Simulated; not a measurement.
For zinc-blende CuCl, PBEsol (plane waves, PAW) gives:

```
Quantity                                 Value
------------------------------  --------------
equilibrium lattice constant a         5.290 Å
bulk modulus B0                       62.8 GPa
cohesive energy                   3.25 eV/atom
band gap at the measured cell          0.42 eV
formation enthalpy              -0.416 eV/atom
```

Q: What does HSE06 (PAW) give for the same quantities?

A: 
- lattice constant a: 5.448 Å (grows by 3.0 %)
- bulk modulus: 46.0 GPa (drops by 27 %)
- cohesive energy: 2.85 eV/atom (drops by 0.40 eV/atom)
- band gap at the measured cell: 2.37 eV (goes up by 1.95 eV)
- formation enthalpy: -0.656 eV/atom (moves by -0.240 eV/atom)

For comparison: lattice constant a 5.409 Å (measured, low temperature, extrapolated to low temperature; as tabulated in arXiv:1206.3780); bulk modulus 38.1 GPa (measured, temperature not stated, no zero-point or thermal correction; as tabulated in Gopakumar et al. (2017), arXiv:1612.07068); cohesive energy 3.1 ± 0.03 eV/atom (worked out here from tabulated enthalpies at 298 K, copied from a table, unchecked, brought to a static lattice with a Debye model, atoms in their spin–orbit ground levels; inputs from the CRC Handbook); band gap 3.39 eV (measured, 2 K, zero-point motion not removed; as tabulated in arXiv:1206.3780); formation enthalpy -0.711 eV/atom (measured, 298 K, copied from a table, unchecked, no zero-point or thermal correction; as tabulated in the CRC Handbook).

Changes are worked out from the printed values.

Unless a cell is named, each level is at its own relaxed cell (PBEsol 18.50, HSE06 20.22 Å³/atom).

Density-functional gaps are differences of (generalised) Kohn–Sham levels.

Caveats: exact exchange on metals is sensitive to the k mesh and can open a false gap (HSE06). The program's density-functional and Hartree–Fock values are scalar-relativistic unless marked +SOC, with PAW data made under PBE.
